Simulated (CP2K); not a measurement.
# C2H6S (dimethyl sulfide): HF/cc-pVDZ

Aim: the vertical ionisation energy of C2H6S (dimethyl sulfide) at HF/cc-pVDZ, from 2 runs. 

The calculation is run with CP2K 2026.2.

**What was measured.**

From NIST CCCBDB, for the gas: dipole moment 1.5 D.

How close the calculation comes is told below.

**1. Starting point**

C2H6S has 9 atoms, charge 0, and is taken as a singlet. SMILES: `CSC`. The coordinates come from a PBE0-D4/def2-TZVP relaxation.

Bond lengths: C1–S2 1.795 Å, S2–C3 1.795 Å, C1–H4 1.092 Å, C1–H5 1.090 Å, C1–H6 1.092 Å, C3–H7 1.092 Å, C3–H8 1.090 Å, C3–H9 1.092 Å. Some angles: C1–S2–C3 99.4°, S2–C1–H4 111.2°, S2–C1–H5 107.2°, S2–C1–H6 111.2°, S2–C3–H7 111.2°, S2–C3–H8 107.2°, S2–C3–H9 111.2°, H4–C1–H5 108.7°, H4–C1–H6 109.7°, H5–C1–H6 108.7°.

**2. The energy at HF/cc-pVDZ**

molecule.inp

```
&GLOBAL
    PROJECT molecule
    RUN_TYPE ENERGY
    PRINT_LEVEL MEDIUM
&END GLOBAL

&FORCE_EVAL
    METHOD QUICKSTEP
    &DFT
        BASIS_SET_FILE_NAME ./cc_pvdz.basis
        POTENTIAL_FILE_NAME POTENTIAL
        &QS
            METHOD GAPW
            EPS_DEFAULT 1.0E-10
        &END QS
        &MGRID
            CUTOFF 280
            REL_CUTOFF 50
            NGRIDS 4
        &END MGRID
        &POISSON
            PERIODIC NONE
            POISSON_SOLVER MULTIPOLE
        &END POISSON
        &SCF
            SCF_GUESS ATOMIC
            EPS_SCF 1.0E-07
            MAX_SCF 100
            ADDED_MOS 5
            &DIAGONALIZATION
                ALGORITHM STANDARD
            &END DIAGONALIZATION
            &MIXING
                METHOD DIRECT_P_MIXING
                ALPHA 0.4
            &END MIXING
        &END SCF
        &XC
            &XC_FUNCTIONAL NONE
            &END XC_FUNCTIONAL
            &HF
                FRACTION 1
                &SCREENING
                    EPS_SCHWARZ 1.0E-10
                &END SCREENING
                &MEMORY
                    MAX_MEMORY 1050
                &END MEMORY
            &END HF
        &END XC
        &PRINT
            &MOMENTS
                PERIODIC F
                REFERENCE COM
                MAX_MOMENT 1
            &END MOMENTS
            &MO ON
                ENERGIES T
                OCCUPATION_NUMBERS T
                NDIGITS 6
                &EACH
                    QS_SCF 0
                &END EACH
                ADD_LAST NUMERIC
            &END MO
            &LOWDIN ON
            &END LOWDIN
            &HIRSHFELD OFF
            &END HIRSHFELD
        &END PRINT
    &END DFT
    &SUBSYS
        &CELL
            ABC 9.7 10.5 10.2
            PERIODIC NONE
        &END CELL
        &COORD
            C     -0.474900     1.046900    -0.732500
            S      0.826500    -0.185400    -0.836000
            C      0.522600    -1.063400     0.700100
            H     -1.461300     0.579200    -0.706700
            H     -0.404700     1.666000    -1.627400
            H     -0.347400     1.684100     0.145100
            H     -0.474300    -1.508800     0.710500
            H      1.262800    -1.861300     0.767400
            H      0.639300    -0.403800     1.562500
        &END COORD
        &TOPOLOGY
            &CENTER_COORDINATES
            &END CENTER_COORDINATES
        &END TOPOLOGY
        &KIND C
            BASIS_SET cc-pVDZ
            POTENTIAL ALL
            LEBEDEV_GRID 194
            RADIAL_GRID 100
        &END KIND
        &KIND S
            BASIS_SET cc-pVDZ
            POTENTIAL ALL
            LEBEDEV_GRID 194
            RADIAL_GRID 100
        &END KIND
        &KIND H
            BASIS_SET cc-pVDZ
            POTENTIAL ALL
            LEBEDEV_GRID 194
            RADIAL_GRID 100
        &END KIND
    &END SUBSYS
&END FORCE_EVAL
```

Launch:

```
$ OMP_NUM_THREADS=1 cp2k.psmp molecule.inp > molecule.out
```

The log of the run, shortened:

```text
CP2K| version string:                                       CP2K version 2026.2
[...]
 GLOBAL| Method name                                                        CP2K
[...]
 GLOBAL| Run type                                                         ENERGY
[...]
 DFT| Spin restricted Kohn-Sham (RKS) calculation                            RKS
 DFT| Multiplicity                                                             1
[...]
 DFT| Charge                                                                   0
[...]
 QS| Method:                                                                GAPW
[...]
 QS| Density cutoff [a.u.]:                                                140.0
[...]
 QS| Relative density cutoff [a.u.]:                                        25.0
[...]
                             - Atoms:                                          9
[...]
                             - Spherical basis functions:                     76
[...]
 Number of electrons:                                                         34
[...]
     1 P_Mix/Diag. 0.40E+00    4.1     0.73124898      -477.5916966612 -4.78E+02
[...]
    16 DIIS/Diag.  0.82E-07    0.3     0.00000008      -476.7585042526 -5.12E-13
  *** SCF run converged in    16 steps ***
[...]
  Overlap energy of the core charge distribution:               0.00000510083496
  Self energy of the core charge distribution:               -238.63182912015878
  Core Hamiltonian energy:                                   -240.10639181576548
  Hartree energy:                                              72.70852427735856
  Exchange-correlation energy:                                  0.00000000000000
  Hartree-Fock Exchange energy:                               -37.57102717503165
[...]
                     Mulliken Population Analysis
 #  Atom  Element  Kind  Atomic population                           Net charge
       1     C        1          6.140705                             -0.140705
       2     S        2         16.098442                             -0.098442
       3     C        1          6.140628                             -0.140628
       4     H        3          0.938294                              0.061706
       5     H        3          0.931945                              0.068055
       6     H        3          0.939641                              0.060359
       7     H        3          0.939210                              0.060790
       8     H        3          0.932105                              0.067895
       9     H        3          0.939029                              0.060971
 # Total charge                             34.000000                 -0.000000
[...]
  Dipole moment [Debye]
    X= -0.1159870E+01 Y=  0.2548032E+00 Z=  0.1176495E+01  Total=      1.6716354
 ENERGY| Total FORCE_EVAL ( QS ) energy [hartree]           -476.758504252571242
[...]
```

Wall time 9 s (1 thread of Arm Neoverse V2, shared host); peak memory 0.53 GiB.

**3. The doublet cation**

qs.inp

```
&FORCE_EVAL
    METHOD QUICKSTEP
    &DFT
        BASIS_SET_FILE_NAME ./cc_pvdz.basis
        POTENTIAL_FILE_NAME POTENTIAL
        CHARGE 1
        MULTIPLICITY 2
        LSD T
        ! Quickstep
        &QS
            METHOD GAPW
            EPS_DEFAULT 1.0E-10
        &END QS
        ! plane-wave cutoff in Ry
        &MGRID
            CUTOFF 280
            REL_CUTOFF 50
            NGRIDS 4
        &END MGRID
        ! no periodic images
        &POISSON
            PERIODIC NONE
            POISSON_SOLVER MULTIPOLE
        &END POISSON
        &SCF
            SCF_GUESS ATOMIC
            EPS_SCF 1.0E-06
            MAX_SCF 40
            &OT
                MINIMIZER CG
                PRECONDITIONER FULL_ALL
            &END OT
            &OUTER_SCF
                EPS_SCF 1.0E-06
                MAX_SCF 10
            &END OUTER_SCF
        &END SCF
        ! exchange and correlation
        &XC
            &XC_FUNCTIONAL NONE
            &END XC_FUNCTIONAL
            &HF
                FRACTION 1
                &SCREENING
                    EPS_SCHWARZ 1.0E-10
                &END SCREENING
                &MEMORY
                    MAX_MEMORY 1050
                &END MEMORY
            &END HF
        &END XC
        &PRINT
            &MOMENTS
                PERIODIC F
                REFERENCE COM
                MAX_MOMENT 1
            &END MOMENTS
            &MO_CUBES
                NLUMO 3
                NHOMO -1
                WRITE_CUBE F
            &END MO_CUBES
            &LOWDIN ON
            &END LOWDIN
            &HIRSHFELD OFF
            &END HIRSHFELD
            &MO_MOLDEN ON
                NDIGITS 8
                NLUMO 3
            &END MO_MOLDEN
        &END PRINT
    &END DFT
    &SUBSYS
        &CELL
            ABC 9.7 10.5 10.2
            PERIODIC NONE
        &END CELL
        &COORD
            C     -0.474900     1.046900    -0.732500
            S      0.826500    -0.185400    -0.836000
            C      0.522600    -1.063400     0.700100
            H     -1.461300     0.579200    -0.706700
            H     -0.404700     1.666000    -1.627400
            H     -0.347400     1.684100     0.145100
            H     -0.474300    -1.508800     0.710500
            H      1.262800    -1.861300     0.767400
            H      0.639300    -0.403800     1.562500
        &END COORD
        &TOPOLOGY
            &CENTER_COORDINATES
            &END CENTER_COORDINATES
        &END TOPOLOGY
        &KIND C
            BASIS_SET cc-pVDZ
            POTENTIAL ALL
            LEBEDEV_GRID 194
            RADIAL_GRID 100
        &END KIND
        &KIND S
            BASIS_SET cc-pVDZ
            POTENTIAL ALL
            LEBEDEV_GRID 194
            RADIAL_GRID 100
        &END KIND
        &KIND H
            BASIS_SET cc-pVDZ
            POTENTIAL ALL
            LEBEDEV_GRID 194
            RADIAL_GRID 100
        &END KIND
    &END SUBSYS
&END FORCE_EVAL

&GLOBAL
    PROJECT_NAME qs
    RUN_TYPE ENERGY
    PRINT_LEVEL MEDIUM
&END GLOBAL
```

Launch:

```
$ OMP_NUM_THREADS=1 cp2k.psmp -i qs.inp -o qs.out
```

The log of the run, shortened:

```text
CP2K| version string:                                       CP2K version 2026.2
[...]
 GLOBAL| Method name                                                        CP2K
[...]
 GLOBAL| Run type                                                         ENERGY
[...]
 DFT| Spin unrestricted (spin-polarized) Kohn-Sham calculation               UKS
 DFT| Multiplicity                                                             2
[...]
 DFT| Charge                                                                   1
[...]
 QS| Method:                                                                GAPW
[...]
 QS| Density cutoff [a.u.]:                                                140.0
[...]
 QS| Relative density cutoff [a.u.]:                                        25.0
[...]
                             - Atoms:                                          9
[...]
                             - Spherical basis functions:                     76
[...]
 Number of electrons:                                                         17
[...]
     1 OT CG       0.15E+00    4.4     0.29202938      -429.0879470053 -4.29E+02
[...]
    17 OT CG       0.69E+00    0.5     0.00000080      -476.4773895030 -3.46E-09
  *** SCF run converged in    17 steps ***
[...]
  Overlap energy of the core charge distribution:               0.00000510083496
  Self energy of the core charge distribution:               -238.63182912015878
  Core Hamiltonian energy:                                   -240.39602848929803
  Hartree energy:                                              73.03267281469783
  Exchange-correlation energy:                                  0.00000000000000
  Hartree-Fock Exchange energy:                               -37.29823293187860
[...]
  Dipole moment [Debye]
    X= -0.9009866E+00 Y=  0.1950881E+00 Z=  0.9121068E+00  Total=      1.2968327
[...]
 HOMO - LUMO gap [eV] :   12.631724
 ENERGY| Total FORCE_EVAL ( QS ) energy [hartree]           -476.477389503026188
[...]
```

Wall time 52 s (1 thread of Arm Neoverse V2, shared host); peak memory 0.56 GiB.

**4. Summary of results**

At HF/cc-pVDZ:

| quantity | value |
| --- | --- |
| singlet C2H6S: total energy | -476.75850 Eh |
| singlet C2H6S: dipole moment | 1.67 D |
| singlet C2H6S: HOMO energy | -9.03 eV |
| singlet C2H6S: LUMO energy | 4.88 eV |
| singlet C2H6S: HOMO–LUMO gap | 13.91 eV |
| doublet cation: total energy | -476.47739 Eh |
| doublet cation: HOMO energy (highest over α and β) | -18.59 eV |
| doublet cation: LUMO energy (lowest over α and β) | -6.33 eV |
| doublet cation: ⟨S²⟩ | 0.763 |
| vertical ionisation energy (to the doublet cation) | 7.650 eV |

**Reading.** The vertical ionisation energy comes to 7.65 eV (738 kJ/mol). The negative HOMO energy of the first species, 9.03 eV, lies 1.39 eV above that difference. At HF/cc-pVDZ: The measured dipole moment is 1.50 D (NIST CCCBDB); the computed value is 0.17 D (11 %) too high.
